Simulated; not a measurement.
# AlNH (doublet): inputs that go wrong at scale of all distances = 1.727

3 inputs are run for AlNH (doublet) as typed; the log has to tell whether the result can be used and what must change.

Program: an electronic-structure code, Gaussian basis. Level of theory: the settings change from run to run. These are calculated values, not measurements.

16 further runs of the same task are left out: 5 for a known fault of the program, 10 that didn't finish, 1 set aside as unsound or not needed.

## 1. The geometry

The geometry derives from a PBE0/def2-TZVP stationary point (not a proven minimum). All distances are scaled together.

3 atoms, charge 0, spin multiplicity 2.

Atoms are counted from 1 here; the program's logs count them from 0.

No contacts short enough for the rule that draws bonds.

## 2. Try 1

Contents of in.yaml:

```yaml
crystal:
  periodic: [false, false, false]
  atoms:
    - {symbol: Al, position_ang: [0.000000, 0.056432, 1.099279]}
    - {symbol: N, position_ang: [0.000000, -0.184203, -1.891591]}
    - {symbol: H, position_ang: [0.000000, 1.049129, -3.140359]}
basis:
  gaussian: {orbitals: def2-SVP}
magnetization: {spin_polarized: false, initial_magnetization: 1}
correlation: {method: fic_mrcisd_q_relaxed, electrons: valence, active_space: {window: {electrons: 3, orbitals: 2}, states: [{multiplicity: 2, weights: [1, 1, 1, 1]}], root: 0}}
```

Launch:

```
$ dft run in.yaml --threads 1 --pin off --events-out ev --progress --plain --max-ram 2393MiB
```

Standard output:

```text
Functional definition: HF
  name "HF"
  cite "Fock, Z. Phys. 61, 126 (1930) doi:10.1007/BF01340294"
  parent pbe
  exchange = exact_x
  correlation = 0
590 factors; integrals over basis functions are off by at most 2.1e-7 eV
mean field evaluation 1: about -8064.6109 eV, gradient 2.9e1 eV
mean field evaluation 2: about -8064.6264 eV, gradient 2.9e1 eV
mean field evaluation 4: about -8066.4168 eV, gradient 1.3e1 eV
mean field evaluation 8: about -8067.7555 eV, gradient 3.3e0 eV
mean field evaluation 16: about -8068.4055 eV, gradient 6.4e-1 eV
mean field evaluation 32: about -8068.9298 eV, gradient 6.4e-2 eV
mean field evaluation 64: about -8068.9299 eV, gradient 4.0e-5 eV
mean field evaluation 96: about -8067.1693 eV, gradient 5.0e-1 eV
mean field evaluation 128: about -8067.2838 eV, gradient 2.8e-1 eV
mean field evaluation 160: about -8066.7192 eV, gradient 5.2e0 eV
mean field evaluation 192: about -8068.4081 eV, gradient 1.0e-1 eV
mean field -8068.92986080 eV, -296.5277030674 hartree, gradient 1.1e-6 eV, S^2 0.750000; 12 other end points of the search recorded, 0 dependent functions left out
reference -8068.92986080 eV, -296.5277030674 hartree; 11, 10 occupied and 26, 27 virtual orbitals, 590 factors
Error: 4 states are sought, and the space of determinants holds 2 states of this symmetry and spin
```

Run time: 1 s. Hardware: 1 thread of Arm Neoverse V1, shared host.

Diagnosis: The run stopped with an error. It says: «4 states are sought, and the space of determinants holds 2 states of this symmetry and spin». Cure: ask for fewer states or enlarge the space.

## 3. Try 2

Contents of in.yaml:

```yaml
crystal:
  periodic: [false, false, false]
  atoms:
    - {symbol: Al, position_ang: [0.000000, 0.056432, 1.099279]}
    - {symbol: N, position_ang: [0.000000, -0.184203, -1.891591]}
    - {symbol: H, position_ang: [0.000000, 1.049129, -3.140359]}
basis:
  gaussian: {orbitals: 6-31G}
magnetization: {spin_polarized: false, initial_magnetization: 1}
correlation: {active_space: {window: {electrons: 3, orbitals: 3}, states: [{multiplicity: 2, irrep: T2g, weights: [1]}]}}
```

Same command.

Standard output:

```text
Functional definition: HF
  name "HF"
  cite "Fock, Z. Phys. 61, 126 (1930) doi:10.1007/BF01340294"
  parent pbe
  exchange = exact_x
  correlation = 0
the irreps are read with x along [0.000, 1.000, 0.000], y along [0.000, 0.000, 1.000] and z along [1.000, 0.000, 0.000] of the geometry given
506 factors; integrals over basis functions are off by at most 3.3e-8 eV
mean field evaluation 1: about -8067.7010 eV, gradient 2.9e1 eV
mean field evaluation 2: about -8067.7180 eV, gradient 2.9e1 eV
mean field evaluation 4: about -8069.6870 eV, gradient 1.1e1 eV
mean field evaluation 8: about -8070.9159 eV, gradient 3.6e0 eV
mean field evaluation 16: about -8071.3773 eV, gradient 5.8e-3 eV
mean field evaluation 32: about -8071.8712 eV, gradient 6.1e-2 eV
mean field evaluation 64: about -8071.8713 eV, gradient 1.5e-6 eV
mean field evaluation 96: about -8071.3773 eV, gradient 3.8e-6 eV
mean field evaluation 128: about -8069.4720 eV, gradient 5.1e0 eV
mean field evaluation 160: about -8071.3773 eV, gradient 1.0e-4 eV
mean field evaluation 192: about -8071.8710 eV, gradient 2.7e-1 eV
mean field evaluation 224: about -8071.3772 eV, gradient 7.6e-3 eV
mean field -8071.87128219 eV, -296.6357983096 hartree, gradient 4.1e-6 eV, S^2 0.750000; 13 other end points of the search recorded, 0 dependent functions left out
reference -8071.87128219 eV, -296.6357983096 hartree; 11, 10 occupied and 13, 14 virtual orbitals, 506 factors
Error: the irrep T2g is not accepted for these orbitals, which take A', A'', or 1 to 2
```

Wall time 0.63 s (1 thread of Arm Neoverse V1, shared host).

Diagnosis: The run stopped with an error. The symmetry label isn't in the molecule's group. Cure: name an irrep that the log lists.

## 4. Try 3

Contents of in.yaml:

```yaml
crystal:
  periodic: [false, false, false]
  atoms:
    - {symbol: Al, position_ang: [0.000000, 0.056432, 1.099279]}
    - {symbol: N, position_ang: [0.000000, -0.184203, -1.891591]}
    - {symbol: H, position_ang: [0.000000, 1.049129, -3.140359]}
basis:
  gaussian: {orbitals: def2-mTZVP}
magnetization: {spin_polarized: false, initial_magnetization: 1}
correlation: {method: mp4, electrons: all}
scf: {lower_state_search: light}
```

Launched as before.

Standard output:

```text
Error: YAML parse error: error: line 10 column 23: unknown variant `mp4`, expected one of mp2, rpa, ccsd, ccsd_t, bccd, bccd_t, ccsdt, ccsdt_q, ccsdt_q_b, ccsdtq, fci, sc_nevpt2, fic_nevpt4_sd, fic_mrcisd_q, fic_mrcisd_q_relaxed
  --> <input>:10:23
   |
 8 |   gaussian: {orbitals: def2-mTZVP}
 9 | magnetization: {spin_polarized: false, initial_magnetization: 1}
10 | correlation: {method: mp4, electrons: all}
   |                       ^ unknown variant `mp4`, expected one of mp2, rpa, ccsd, ccsd_t, bccd, bccd_t, ccsdt, ccsdt_q, ccsdt_q_b, ccsdtq, fci, sc_nevpt2, fic_nevpt4_sd, fic_mrcisd_q, fic_mrcisd_q_relaxed
11 | scf: {lower_state_search: light}
   |
```

It took 0.03 s on 1 thread of Arm Neoverse V1, shared host.

**Diagnosis.** The run was refused. The method's name isn't one that the program knows. Cure: name one from the list in the message.

## 5. How the runs ended

```tsv
try	level	ended	cause	time
1	MRCISD+Q(relaxed)(3,2)/def2-SVP	stopped by an error	4 states are sought, and the space of determinants holds 2 states of this symmetry and spin	1 s
2	CASSCF(3,3)/6-31G	stopped by an error	the symmetry label isn't in the molecule's group	0.63 s
3	'mp4'/def2-mTZVP	refused	the method's name isn't one that the program knows	0.03 s
```

2 stopped by an error, 1 refused.
